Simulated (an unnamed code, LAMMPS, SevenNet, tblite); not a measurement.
# Ladder of methods for the elastic constant C44 of zinc-blende ZnSe

Reference value: 40.6 GPa (measured, temperature not stated, not corrected to a static lattice; as tabulated in Oses et al. (2018), arXiv:1811.08464).

```csv
level (code),value (GPa),cell (Å³/atom),difference (%)
Stillinger–Weber CdTeZnSeHgS0.sw (LAMMPS),30.2,22.77,-26
GFN1-xTB (tblite),25.9,25.26,-36
SevenNet-l3i5,30.2,23.64,-26
LDA (unnamed code),42.9,21.57,+5.7
PBE (unnamed code),37.1,23.55,-8.6
PBEsol (unnamed code),39.7,22.35,-2.2
r²SCAN (unnamed code),41.5,22.73,+2.2
HSE06 (unnamed code),39.7,23.16,-2.2
PBE0 (unnamed code),40.1,23.09,-1.2
```

Leaving aside Stillinger–Weber CdTeZnSeHgS0.sw (doubt noted below): The reference's temperature isn't stated, so close values are not ranked against it. Off by more than 25 %, or 35 % on the side where a correction would as a rule narrow the miss (bounds picked here): GFN1-xTB (-36 %), SevenNet-l3i5 (-26 %).

The reference isn't brought to a static lattice, while the calculations are for one, so the differences are not the levels' errors alone. A static lattice is as a rule stiffer than a warm one, by over a tenth in soft solids.  Stillinger–Weber CdTeZnSeHgS0.sw: the potential file covers more elements than this solid holds. GFN1-xTB: the method was fitted mainly to molecules. GFN1-xTB: the run uses a supercell at the zone centre in place of a k mesh. Each level is taken at its own relaxed cell. Cutoffs and k meshes differ between the levels. The unnamed code's density-functional and Hartree–Fock values are scalar-relativistic unless marked +SOC, with PAW data made under PBE.

Empirical potentials (Stillinger–Weber CdTeZnSeHgS0.sw) are fitted to chosen data: where that held the value shown, agreement is built in, and what lay outside the fit can be far off. Machine-learned potentials (SevenNet-l3i5) are trained on DFT data: a solid inside that data is no test of them.

Differences are worked out from the printed values.

The unnamed code is an electronic-structure program.
